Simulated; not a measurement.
# AlF− (sextet): wave-function methods side by side, aug-cc-pVDZ, part 2 of 2

Gaussian basis; aug-cc-pVDZ, core rule «outside noble gas», up to 6 orbitals frozen.

## (8) CCSDT(Q) on UHF

Input file in.yaml:

```yaml
crystal:
  periodic: [false, false, false]
  atoms:
    - {symbol: Al, position_ang: [0.000000, 0.000000, 0.000000]}
    - {symbol: F, position_ang: [0.000000, 0.000000, 1.719000]}
basis:
  gaussian: {orbitals: aug-cc-pVDZ}
total_charge: -1
magnetization: {spin_polarized: true, initial_magnetization: 5}
correlation: {method: ccsdt_q, electrons: outside_noble_gas}
```

Started as:

```
> dft run in.yaml --threads 1 --pin off --events-out ev --progress --plain --max-ram 2393MiB
```

Output (excerpt; [...] marks lines left out):

```text
Functional definition: HF
  name "HF"
  cite "Fock, Z. Phys. 61, 126 (1930) doi:10.1007/BF01340294"
  parent pbe
[...]
830 factors; integrals over basis functions are off by at most 1.3e-7 eV
[...]
mean field -9281.95198230 eV, -341.1054438167 hartree, gradient 4.4e-6 eV, S^2 8.753677; 29 other end points of the search recorded, 0 dependent functions left out
determinant -9281.95198230 eV, -341.1054438167 hartree, with singles and doubles -9287.23895416 eV, -341.2997364488 hartree
determinant -9281.13230987 eV, -341.0753214103 hartree, with singles and doubles -9286.16376430 eV, -341.2602239500 hartree
determinant -9281.10925298 eV, -341.0744740850 hartree, with singles and doubles -9286.13912497 eV, -341.2593184713 hartree
determinant -9281.01267248 eV, -341.0709248174 hartree, with singles and doubles -9286.15517386 eV, -341.2599082572 hartree
[...]
determinant -9279.05868038 eV, -340.9991169319 hartree, with singles and doubles -9284.30642707 eV, -341.1919680659 hartree
determinant -9279.00876114 eV, -340.9972824337 hartree, with singles and doubles -9284.00533375 eV, -341.1809030906 hartree
determinant -9279.00720782 eV, -340.9972253505 hartree, with singles and doubles -9283.99989957 eV, -341.1807033881 hartree
6 core orbitals not correlated: weight in the atoms' cores, before any rotation towards them, 1.000 or more for the frozen orbitals, at most 0.000 for the correlated occupied ones
reference -9281.95198230 eV, -341.1054438167 hartree; 8, 3 occupied and 36, 41 virtual orbitals, 830 factors
second order -4.72291437 eV of doubles, -0.00000000 eV of singles
cycle   1  -5.08882950 eV  change   -3.7e-1 eV  update   7.0e-2
[...]
cycle  27  -5.40048204 eV  change   -6.0e-7 eV  update   7.4e-7
perturbative correction -0.00245404 eV, -0.0000901842 hartree
Total energy: -9287.35491838 eV, -341.3039980553 hartree
```

It took 45 s on 1 thread of Arm Neoverse V2, shared host; peak memory 0.48 GiB.

From the report: ⟨S²⟩ of the determinant 8.754 (pure sextet: 8.75); correlation -5.4029 eV; T1 0.033; largest double amplitude 0.06.

## (9) CASSCF and MRCISD+Q, 11 electrons in 8 orbitals

Input file in.yaml:

```yaml
crystal:
  periodic: [false, false, false]
  atoms:
    - {symbol: Al, position_ang: [0.000000, 0.000000, 0.000000]}
    - {symbol: F, position_ang: [0.000000, 0.000000, 1.719000]}
basis:
  gaussian: {orbitals: aug-cc-pVDZ}
total_charge: -1
magnetization: {spin_polarized: false, initial_magnetization: 5}
correlation: {method: fic_mrcisd_q, electrons: outside_noble_gas, active_space: {window: {electrons: 11, orbitals: 8}, shells: [{species: Al, l: s, shell: 3}, {species: Al, l: p, shell: 3}, {species: F, l: s, shell: 2}, {species: F, l: p, shell: 2}]}}
```

Same command.

Output (excerpt; [...] marks lines left out):

```text
Functional definition: HF
  name "HF"
  cite "Fock, Z. Phys. 61, 126 (1930) doi:10.1007/BF01340294"
  parent pbe
[...]
830 factors; integrals over basis functions are off by at most 1.3e-7 eV
[...]
mean field -9281.83327370 eV, -341.1010813559 hartree, gradient 3.0e-6 eV, S^2 8.750000; 17 other end points of the search recorded, 0 dependent functions left out
reference -9281.83327370 eV, -341.1010813559 hartree; 14, 9 occupied and 36, 41 virtual orbitals, 830 factors
state -9281.83473421 eV, -341.1011350288 hartree
contracted CI cycle   1: correlation 0.00000000 eV, 0.0000000000 hartree, residual 2.74e1 eV
contracted CI cycle   2: correlation -5.00328620 eV, -0.1838673765 hartree, residual 2.99e0 eV
contracted CI cycle   3: correlation -5.11048464 eV, -0.1878068464 hartree, residual 7.72e-1 eV
contracted CI cycle   4: correlation -5.11708579 eV, -0.1880494342 hartree, residual 1.70e-1 eV
contracted CI cycle   5: correlation -5.11744046 eV, -0.1880624681 hartree, residual 4.46e-2 eV
contracted CI cycle   6: correlation -5.11747234 eV, -0.1880636399 hartree, residual 1.51e-2 eV
contracted CI cycle   7: correlation -5.11747548 eV, -0.1880637552 hartree, residual 3.83e-3 eV
contracted CI cycle   8: correlation -5.11747569 eV, -0.1880637628 hartree, residual 1.08e-3 eV
contracted CI cycle   9: correlation -5.11747570 eV, -0.1880637634 hartree, residual 2.74e-4 eV
state -9281.83473421 eV, -341.1011350288 hartree; corrected -9287.25627869 eV, -341.3003731133 hartree
Total energy: -9287.25627869 eV, -341.3003731133 hartree
Checks for a lower state left out: starts, orbital_swaps
```

Wall time 3.2 s (1 thread of Arm Neoverse V2, shared host).

From the report: 14 determinants; active occupations 2.00, 2.00, 2.00, 1.00, 1.00, 1.00, 1.00, 1.00.

## (10) CASSCF and NEVPT4(SD), 11 electrons in 8 orbitals

Input file in.yaml:

```yaml
crystal:
  periodic: [false, false, false]
  atoms:
    - {symbol: Al, position_ang: [0.000000, 0.000000, 0.000000]}
    - {symbol: F, position_ang: [0.000000, 0.000000, 1.719000]}
basis:
  gaussian: {orbitals: aug-cc-pVDZ}
total_charge: -1
magnetization: {spin_polarized: false, initial_magnetization: 5}
correlation: {method: fic_nevpt4_sd, electrons: outside_noble_gas, active_space: {window: {electrons: 11, orbitals: 8}, shells: [{species: Al, l: s, shell: 3}, {species: Al, l: p, shell: 3}, {species: F, l: s, shell: 2}, {species: F, l: p, shell: 2}]}}
```

The command is unchanged.

Output (excerpt; [...] marks lines left out):

```text
Functional definition: HF
  name "HF"
  cite "Fock, Z. Phys. 61, 126 (1930) doi:10.1007/BF01340294"
  parent pbe
[...]
830 factors; integrals over basis functions are off by at most 1.3e-7 eV
[...]
mean field -9281.83327370 eV, -341.1010813559 hartree, gradient 3.0e-6 eV, S^2 8.750000; 17 other end points of the search recorded, 0 dependent functions left out
reference -9281.83327370 eV, -341.1010813559 hartree; 14, 9 occupied and 36, 41 virtual orbitals, 830 factors
state -9281.83473421 eV, -341.1011350288 hartree
state -9281.83473421 eV, -341.1011350288 hartree; corrected -9287.14102473 eV, -341.2961376087 hartree
Total energy: -9287.14102473 eV, -341.2961376087 hartree
Checks for a lower state left out: starts, orbital_swaps
```

Run time: 2.9 s. Hardware: 1 thread of Arm Neoverse V2, shared host.

From the report: 14 determinants; active occupations 2.00, 2.00, 2.00, 1.00, 1.00, 1.00, 1.00, 1.00.

## (11) CASSCF and NEVPT2, 11 electrons in 8 orbitals

Input file in.yaml:

```yaml
crystal:
  periodic: [false, false, false]
  atoms:
    - {symbol: Al, position_ang: [0.000000, 0.000000, 0.000000]}
    - {symbol: F, position_ang: [0.000000, 0.000000, 1.719000]}
basis:
  gaussian: {orbitals: aug-cc-pVDZ}
total_charge: -1
magnetization: {spin_polarized: false, initial_magnetization: 5}
correlation: {method: sc_nevpt2, electrons: outside_noble_gas, active_space: {window: {electrons: 11, orbitals: 8}, shells: [{species: Al, l: s, shell: 3}, {species: Al, l: p, shell: 3}, {species: F, l: s, shell: 2}, {species: F, l: p, shell: 2}]}}
```

Launched as before.

Output (excerpt; [...] marks lines left out):

```text
Functional definition: HF
  name "HF"
  cite "Fock, Z. Phys. 61, 126 (1930) doi:10.1007/BF01340294"
  parent pbe
[...]
830 factors; integrals over basis functions are off by at most 1.3e-7 eV
[...]
mean field -9281.83327370 eV, -341.1010813559 hartree, gradient 3.0e-6 eV, S^2 8.750000; 17 other end points of the search recorded, 0 dependent functions left out
reference -9281.83327370 eV, -341.1010813559 hartree; 14, 9 occupied and 36, 41 virtual orbitals, 830 factors
state -9281.83473421 eV, -341.1011350288 hartree
state -9281.83473421 eV, -341.1011350288 hartree; corrected -9286.03803962 eV, -341.2556036532 hartree
Total energy: -9286.03803962 eV, -341.2556036532 hartree
Checks for a lower state left out: starts, orbital_swaps
```

Wall time 2.4 s (1 thread of Arm Neoverse V2, shared host).

From the report: 14 determinants; active occupations 2.00, 2.00, 2.00, 1.00, 1.00, 1.00, 1.00, 1.00.

## (12) How many determinants matter

Natural occupations of the CASSCF valence state about the gap (report; correlated orbitals 4 to 8): 1.000, 1.000, 1.000, 1.000, 1.000. The count of effectively unpaired electrons, Σ n²(2 − n)², is 5.00; a single determinant of this spin has 5.

## (13) Misses and costs

The yardstick is UCCSDT(Q), where the cluster series has nearly closed. Rows without a time come out of other runs: HF, MP2 and CCSD of CCSD(T), CCSDT of CCSDT(Q), CASSCF and MRCISD of the multireference runs.

Differences are taken before rounding.

| method | energy from the lowest RHF (meV) | from UCCSDT(Q) (meV) | time |
| --- | --- | --- | --- |
| RHF | 0.0 | +5521.7 |  |
| UHF | -118.7 | +5403.0 |  |
| RMP2 | -4847.4 | +674.3 |  |
| UMP2 | -4841.6 | +680.1 |  |
| CISD | -5136.2 | +385.5 | 18 s |
| RCCSD | -5403.7 | +118.0 |  |
| UCCSD | -5406.0 | +115.7 |  |
| RCCSD(T) | -5502.1 | +19.6 | 9.5 s |
| UCCSD(T) | -5503.2 | +18.5 | 11 s |
| BCCD(T) | -5503.1 | +18.6 | 10 s |
| RCCSDT | -5518.0 | +3.7 |  |
| UCCSDT | -5519.3 | +2.5 |  |
| RCCSDT(Q) | -5520.1 | +1.6 | 48 s |
| UCCSDT(Q) | -5521.7 | 0 | 45 s |
| CASSCF valence | -1.5 | +5520.2 |  |
| NEVPT2 valence | -4204.8 | +1316.9 | 2.4 s |
| NEVPT4(SD) valence | -5307.8 | +213.9 | 2.9 s |
| MRCISD valence | -5119.0 | +402.7 |  |
| MRCISD+Q valence | -5423.1 | +98.6 | 3.2 s |

Among the levels timed on like hardware and quicker than the yardstick, those that no quicker one beats, quickest first: NEVPT2 valence (2.4 s, +1316.9 meV); NEVPT4(SD) valence (2.9 s, +213.9 meV); MRCISD+Q valence (3.2 s, +98.6 meV); RCCSD(T) (9.5 s, +19.6 meV); BCCD(T) (10 s, +18.6 meV); UCCSD(T) (11 s, +18.5 meV).

## (14) What came out

This closing draws on all 2 parts.

| quantity | value |
| --- | --- |
| UCCSDT(Q) below the RHF energy | -5.5217 eV |
| RMP2 from UCCSDT(Q) | +674.3 meV |
| UMP2 from UCCSDT(Q) | +680.1 meV |
| RCCSD from UCCSDT(Q) | +118.0 meV |
| RCCSD(T) from UCCSDT(Q) | +19.6 meV |
| UCCSD(T) from UCCSDT(Q) | +18.5 meV |
| RCCSDT(Q) from UCCSDT(Q) | +1.6 meV |
| NEVPT2 valence from UCCSDT(Q) | +1316.9 meV |
| NEVPT4(SD) valence from UCCSDT(Q) | +213.9 meV |
| MRCISD+Q valence from UCCSDT(Q) | +98.6 meV |
| levels within 1 kcal/mol (43 meV) | RCCSD(T), UCCSD(T), BCCD(T), RCCSDT, UCCSDT, RCCSDT(Q) |
| T1 diagnostic | 0.032 |
| effectively unpaired electrons | 5.00 |

What this shows: RCCSD(T) misses by +19.6 meV, 0.4 % of the correlation energy. One determinant dominates. Of the multireference levels listed MRCISD+Q valence comes nearest in total energy (+98.6 meV), which doesn't show that its space is the better one. These misses are within one basis, not against nature; the frozen cores of restricted and unrestricted runs differ, which can shift their rows. The highest orbital lies above zero: the basis alone holds the extra electron.

UCCSD(T) reaches 18.5 meV from the reference in 11 s, where UCCSDT(Q) took 45 s; the quickest level in the cost chart, NEVPT2 valence, takes 2.4 s and misses by 1316.9 meV.
